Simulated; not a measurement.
# AlHO (singlet): one geometry, many settings at scale of all distances = 2.364, part 2 of 2

Gaussian basis; the settings change from run to run.

**4. MRCISD+Q(relaxed)(10,6)/6-31G**

Contents of in.yaml:

```yaml
crystal:
  periodic: [false, false, false]
  atoms:
    - {symbol: Al, position_ang: [0.000000, 0.000000, 3.387593]}
    - {symbol: O, position_ang: [0.000000, 0.000000, -0.570854]}
    - {symbol: H, position_ang: [0.000000, 0.000000, -2.816739]}
basis:
  gaussian: {orbitals: 6-31G}
hamiltonian: {pseudopotentials: {relativity: none}}
correlation: {method: fic_mrcisd_q_relaxed, electrons: outside_noble_gas, active_space: {window: {electrons: 10, orbitals: 6}}}
```

Started as:

```
$ dft run in.yaml --threads 1 --pin off --events-out ev --progress --plain --max-ram 2393MiB
```

Output:

```text
Functional definition: HF
  name "HF"
  cite "Fock, Z. Phys. 61, 126 (1930) doi:10.1007/BF01340294"
  parent pbe
  exchange = exact_x
  correlation = 0
248 factors; integrals over basis functions are off by at most 3.2e-4 eV
mean field evaluation 1: about -8608.7239 eV, gradient 6.4e1 eV
mean field evaluation 2: about -8608.7240 eV, gradient 6.4e1 eV
mean field evaluation 4: about -8609.7211 eV, gradient 6.8e1 eV
mean field evaluation 8: about -8624.0799 eV, gradient 1.7e0 eV
mean field evaluation 16: about -8621.0098 eV, gradient 1.6e1 eV
mean field evaluation 32: about -8616.2160 eV, gradient 5.2e0 eV
mean field -8624.14263294 eV, -316.9313961068 hartree, gradient 2.2e-6 eV, S^2 0.000000; 3 other end points of the search recorded, 0 dependent functions left out; unrestricted orbitals would lower it
reference -8624.14263294 eV, -316.9313961068 hartree; 11, 11 occupied and 13, 13 virtual orbitals, 248 factors
state -8626.86341610 eV, -317.0313830438 hartree
contracted CI cycle   1: correlation 0.00000000 eV, 0.0000000000 hartree, residual 1.60e1 eV
contracted CI cycle   2: correlation -3.64888145 eV, -0.1340939198 hartree, residual 3.29e0 eV
contracted CI cycle   3: correlation -4.00771979 eV, -0.1472809859 hartree, residual 2.28e0 eV
contracted CI cycle   4: correlation -4.14747936 eV, -0.1524170553 hartree, residual 1.14e0 eV
contracted CI cycle   5: correlation -4.20078009 eV, -0.1543758211 hartree, residual 6.04e-1 eV
contracted CI cycle   6: correlation -4.21108246 eV, -0.1547544262 hartree, residual 2.92e-1 eV
contracted CI cycle   7: correlation -4.21297325 eV, -0.1548239113 hartree, residual 9.88e-2 eV
contracted CI cycle   8: correlation -4.21320197 eV, -0.1548323165 hartree, residual 2.97e-2 eV
contracted CI cycle   9: correlation -4.21324113 eV, -0.1548337558 hartree, residual 2.24e-2 eV
contracted CI cycle  10: correlation -4.21325671 eV, -0.1548343282 hartree, residual 1.22e-2 eV
contracted CI cycle  11: correlation -4.21326461 eV, -0.1548346186 hartree, residual 8.14e-3 eV
contracted CI cycle  12: correlation -4.21326693 eV, -0.1548347037 hartree, residual 4.31e-3 eV
contracted CI cycle  13: correlation -4.21326750 eV, -0.1548347247 hartree, residual 2.04e-3 eV
contracted CI cycle  14: correlation -4.21326761 eV, -0.1548347288 hartree, residual 8.68e-4 eV
contracted CI cycle  15: correlation -4.21326763 eV, -0.1548347297 hartree, residual 5.47e-4 eV
contracted CI cycle  16: correlation -4.21326764 eV, -0.1548347300 hartree, residual 2.49e-4 eV
state -8626.86341610 eV, -317.0313830438 hartree; corrected -8632.44095502 eV, -317.2363538183 hartree
state -8626.43806385 eV, -317.0157516367 hartree
contracted CI cycle   1: correlation 0.00000000 eV, 0.0000000000 hartree, residual 1.44e1 eV
contracted CI cycle   2: correlation -2.90278003 eV, -0.1066751986 hartree, residual 3.42e0 eV
contracted CI cycle   3: correlation -3.19459033 eV, -0.1173990293 hartree, residual 1.92e0 eV
contracted CI cycle   4: correlation -3.27960599 eV, -0.1205232971 hartree, residual 1.10e0 eV
contracted CI cycle   5: correlation -3.32017046 eV, -0.1220140137 hartree, residual 8.84e-1 eV
contracted CI cycle   6: correlation -3.35017881 eV, -0.1231168003 hartree, residual 7.28e-1 eV
contracted CI cycle   7: correlation -3.36664361 eV, -0.1237218707 hartree, residual 4.29e-1 eV
contracted CI cycle   8: correlation -3.37526794 eV, -0.1240388090 hartree, residual 4.50e-1 eV
contracted CI cycle   9: correlation -3.38913273 eV, -0.1245483306 hartree, residual 6.26e-1 eV
contracted CI cycle  10: correlation -3.40421467 eV, -0.1251025818 hartree, residual 4.93e-1 eV
contracted CI cycle  11: correlation -3.41251726 eV, -0.1254076960 hartree, residual 3.53e-1 eV
contracted CI cycle  12: correlation -3.41939355 eV, -0.1256603952 hartree, residual 4.56e-1 eV
contracted CI cycle  13: correlation -3.43979364 eV, -0.1264100848 hartree, residual 7.35e-1 eV
contracted CI cycle  14: correlation -3.46001346 eV, -0.1271531493 hartree, residual 4.88e-1 eV
contracted CI cycle  15: correlation -3.46554274 eV, -0.1273563466 hartree, residual 2.22e-1 eV
contracted CI cycle  16: correlation -3.46710784 eV, -0.1274138632 hartree, residual 1.20e-1 eV
contracted CI cycle  17: correlation -3.46756127 eV, -0.1274305264 hartree, residual 7.82e-2 eV
contracted CI cycle  18: correlation -3.46777796 eV, -0.1274384894 hartree, residual 5.67e-2 eV
contracted CI cycle  19: correlation -3.46791930 eV, -0.1274436836 hartree, residual 4.60e-2 eV
contracted CI cycle  20: correlation -3.46799176 eV, -0.1274463463 hartree, residual 3.26e-2 eV
contracted CI cycle  21: correlation -3.46803038 eV, -0.1274477658 hartree, residual 2.66e-2 eV
contracted CI cycle  22: correlation -3.46805339 eV, -0.1274486115 hartree, residual 1.71e-2 eV
contracted CI cycle  23: correlation -3.46806096 eV, -0.1274488895 hartree, residual 9.19e-3 eV
contracted CI cycle  24: correlation -3.46806391 eV, -0.1274489979 hartree, residual 7.25e-3 eV
contracted CI cycle  25: correlation -3.46806687 eV, -0.1274491066 hartree, residual 8.21e-3 eV
contracted CI cycle  26: correlation -3.46807023 eV, -0.1274492304 hartree, residual 9.50e-3 eV
contracted CI cycle  27: correlation -3.46807417 eV, -0.1274493751 hartree, residual 9.26e-3 eV
contracted CI cycle  28: correlation -3.46807676 eV, -0.1274494704 hartree, residual 6.21e-3 eV
contracted CI cycle  29: correlation -3.46807783 eV, -0.1274495093 hartree, residual 3.60e-3 eV
contracted CI cycle  30: correlation -3.46807818 eV, -0.1274495222 hartree, residual 1.93e-3 eV
contracted CI cycle  31: correlation -3.46807830 eV, -0.1274495267 hartree, residual 1.26e-3 eV
contracted CI cycle  32: correlation -3.46807836 eV, -0.1274495290 hartree, residual 9.51e-4 eV
contracted CI cycle  33: correlation -3.46807839 eV, -0.1274495302 hartree, residual 6.67e-4 eV
contracted CI cycle  34: correlation -3.46807840 eV, -0.1274495306 hartree, residual 3.81e-4 eV
contracted CI cycle  35: correlation -3.46807841 eV, -0.1274495308 hartree, residual 2.12e-4 eV
contracted CI cycle  36: correlation -3.46807841 eV, -0.1274495309 hartree, residual 1.72e-4 eV
contracted CI cycle  37: correlation -3.46807841 eV, -0.1274495309 hartree, residual 1.51e-4 eV
contracted CI cycle  38: correlation -3.46807841 eV, -0.1274495309 hartree, residual 1.31e-4 eV
contracted CI cycle  39: correlation -3.46807841 eV, -0.1274495310 hartree, residual 1.27e-4 eV
contracted CI cycle  40: correlation -3.46807841 eV, -0.1274495310 hartree, residual 1.10e-4 eV
contracted CI cycle  41: correlation -3.46807841 eV, -0.1274495310 hartree, residual 8.95e-5 eV
contracted CI cycle  42: correlation -3.46807842 eV, -0.1274495310 hartree, residual 8.34e-5 eV
contracted CI cycle  43: correlation -3.46807842 eV, -0.1274495310 hartree, residual 7.46e-5 eV
contracted CI cycle  44: correlation -3.46807842 eV, -0.1274495310 hartree, residual 6.11e-5 eV
contracted CI cycle  45: correlation -3.46807842 eV, -0.1274495310 hartree, residual 4.58e-5 eV
contracted CI cycle  46: correlation -3.46807842 eV, -0.1274495310 hartree, residual 2.42e-5 eV
contracted CI cycle  47: correlation -3.46807842 eV, -0.1274495310 hartree, residual 9.93e-6 eV
state -8626.43806385 eV, -317.0157516367 hartree; corrected -8632.54128713 eV, -317.2400409554 hartree
state -8626.43806385 eV, -317.0157516367 hartree; corrected -8632.54128713 eV, -317.2400409554 hartree
the orbitals are reached from a further start. From the first start the search ends at -8626.86341610 eV, -317.0313830438 hartree
WARN: the results are in doubt because another end's mean lies 0.425 eV lower, and its corrected mean 0.100 eV higher
Total energy: -8632.54128713 eV, -317.2400409554 hartree
In doubt: another end's mean lies 0.425 eV lower, and its corrected mean 0.100 eV higher
```

It took 2.4 s on 1 thread of AMD EPYC 7R43, shared host.

From the report: 18 determinants; active occupations 2.00, 2.00, 2.00, 2.00, 1.27, 0.73. Mind the lines of doubt at the end of the log.

**5. MRCISD+Q(4,8)/6-31G**

Contents of in.yaml:

```yaml
crystal:
  periodic: [false, false, false]
  atoms:
    - {symbol: Al, position_ang: [0.000000, 0.000000, 3.387593]}
    - {symbol: O, position_ang: [0.000000, 0.000000, -0.570854]}
    - {symbol: H, position_ang: [0.000000, 0.000000, -2.816739]}
basis:
  gaussian: {orbitals: 6-31G, point_charges: [{charge: -0.50, position_ang: [3.181, -0.561, -0.458]}]}
correlation: {method: fic_mrcisd_q, electrons: outside_noble_gas, active_space: {window: {electrons: 4, orbitals: 8}}}
```

Launched as before.

Output, shortened:

```text
Functional definition: HF
  name "HF"
  cite "Fock, Z. Phys. 61, 126 (1930) doi:10.1007/BF01340294"
  parent pbe
[...]
248 factors; integrals over basis functions are off by at most 3.2e-4 eV
[...]
mean field -8623.67087415 eV, -316.9140592908 hartree, gradient 2.2e-6 eV, S^2 0.000000; 6 other end points of the search recorded, 0 dependent functions left out; unrestricted orbitals would lower it
reference -8623.67087415 eV, -316.9140592908 hartree; 11, 11 occupied and 13, 13 virtual orbitals, 248 factors
state -8629.92679812 eV, -317.1439602563 hartree
contracted CI cycle   1: correlation 0.00000000 eV, 0.0000000000 hartree, residual 1.21e1 eV
contracted CI cycle   2: correlation -2.08778015 eV, -0.0767245052 hartree, residual 2.75e0 eV
contracted CI cycle   3: correlation -2.23656796 eV, -0.0821923566 hartree, residual 8.55e-1 eV
contracted CI cycle   4: correlation -2.25062412 eV, -0.0827089111 hartree, residual 3.01e-1 eV
contracted CI cycle   5: correlation -2.25285530 eV, -0.0827909053 hartree, residual 1.29e-1 eV
contracted CI cycle   6: correlation -2.25321044 eV, -0.0828039565 hartree, residual 4.87e-2 eV
contracted CI cycle   7: correlation -2.25327328 eV, -0.0828062658 hartree, residual 2.70e-2 eV
contracted CI cycle   8: correlation -2.25330140 eV, -0.0828072990 hartree, residual 2.43e-2 eV
contracted CI cycle   9: correlation -2.25332590 eV, -0.0828081995 hartree, residual 1.94e-2 eV
contracted CI cycle  10: correlation -2.25333569 eV, -0.0828085593 hartree, residual 9.84e-3 eV
contracted CI cycle  11: correlation -2.25333779 eV, -0.0828086365 hartree, residual 4.07e-3 eV
contracted CI cycle  12: correlation -2.25333815 eV, -0.0828086496 hartree, residual 1.78e-3 eV
contracted CI cycle  13: correlation -2.25333823 eV, -0.0828086524 hartree, residual 7.75e-4 eV
state -8629.92679812 eV, -317.1439602563 hartree; corrected -8632.31822013 eV, -317.2318433944 hartree
WARN: 2 active orbitals are nearly empty or full. The corrections depend on them more than the energy does, and are more stable in an active space without them
Total energy: -8632.31822013 eV, -317.2318433944 hartree
```

It took 4.6 s on 1 thread of AMD EPYC 7R43, shared host; peak memory 0.27 GiB.

From the report: 784 determinants; active occupations 1.35, 1.04, 0.96, 0.65, 0.00, 0.00, 0.00, 0.00. 

**6. BCCD(T) on RHF/6-31++G****

Contents of in.yaml:

```yaml
crystal:
  periodic: [false, false, false]
  atoms:
    - {symbol: Al, position_ang: [0.000000, 0.000000, 3.387593]}
    - {symbol: O, position_ang: [0.000000, 0.000000, -0.570854]}
    - {symbol: H, position_ang: [0.000000, 0.000000, -2.816739]}
basis:
  gaussian: {orbitals: "6-31++G**"}
magnetization: {spin_polarized: false}
correlation: {method: bccd_t, electrons: all}
accuracy: high
output: {forces: true}
```

Same command.

Output, shortened:

```text
Functional definition: HF
  name "HF"
  cite "Fock, Z. Phys. 61, 126 (1930) doi:10.1007/BF01340294"
  parent pbe
[...]
746 factors; integrals over basis functions are off by at most 4.6e-9 eV
[...]
mean field -8624.95736191 eV, -316.9613368440 hartree, gradient 2.5e-8 eV, S^2 0.000000; 4 other end points of the search recorded, 0 dependent functions left out; unrestricted orbitals would lower it
[...]
determinant -8624.95736191 eV, -316.9613368440 hartree, with singles and doubles -8633.32435469 eV, -317.2688181575 hartree
determinant -8622.52485090 eV, -316.8719437133 hartree, with singles and doubles -8630.08513914 eV, -317.1497791818 hartree
unrestricted determinant -8629.94071467 eV, -317.1444716802 hartree, S^2 1.9616
reference -8624.95736191 eV, -316.9613368440 hartree; 11, 11 occupied and 37, 37 virtual orbitals, 746 factors
second order -6.83559516 eV of doubles, -0.00000000 eV of singles
cycle   1  -7.98851439 eV  change    3.8e-1 eV  update   2.1e-1
[...]
cycle  52  -8.52472249 eV  change  -2.5e-10 eV  update   1.3e-9
perturbative correction -0.89551192 eV, -0.0329094559 hartree
[...]
Total energy: -8634.37759631 eV, -317.3075240730 hartree
Atom 0 at     0.000000     0.000000     3.387593 Å, force    -0.000000    -0.000000    -0.840566 eV/Å
Atom 1 at     0.000000     0.000000    -0.570854 Å, force     0.000000     0.000000     0.066930 eV/Å
Atom 2 at     0.000000     0.000000    -2.816739 Å, force    -0.000000    -0.000000     0.773636 eV/Å
Dipole moment:     0.000000     0.000000     1.865846 e Å
```

Run time: 25 s. Hardware: 1 thread of AMD EPYC 7R43, shared host; peak memory 0.25 GiB.

From the report: correlation -9.4202 eV; largest double amplitude 0.33.

**7. All runs side by side**

Where basis and cores are those of an earlier FCI/6-31G run (-8632.3049 eV), and the state is the same kind, the miss against it is given. † marks a result that the program doubts.

```tsv
level	correlated	functions	energy (eV)	from FCI (meV)	time
CISD/6-31G	outside noble gas	24	-8629.2811		0.69 s
MRCISD+Q(relaxed)(6,6)/6-31G	outside noble gas	24	-8632.3157	-10.8	11 s
MRCISD+Q(relaxed)(10,6)/6-31G †	outside noble gas	24	-8632.5413		2.4 s
MRCISD+Q(4,8)/6-31G (beside a point charge) †	outside noble gas	24	-8632.3182		4.6 s
BCCD(T) on RHF/6-31++G**	all	48	-8634.3776		25 s
```

**8. Outcome**

What follows sums up all 2 parts.

| quantity | value |
| --- | --- |
| runs | 5 |
| quickest | CISD/6-31G, 0.69 s |
| slowest | BCCD(T) on RHF/6-31++G**, 25 s |

**Reading.** Total energies in different bases, with other cores or another treatment of relativity can't be set against each other. BCCD(T) on RHF/6-31++G** took 36 times as long as CISD/6-31G; the jobs differ in more than the method.
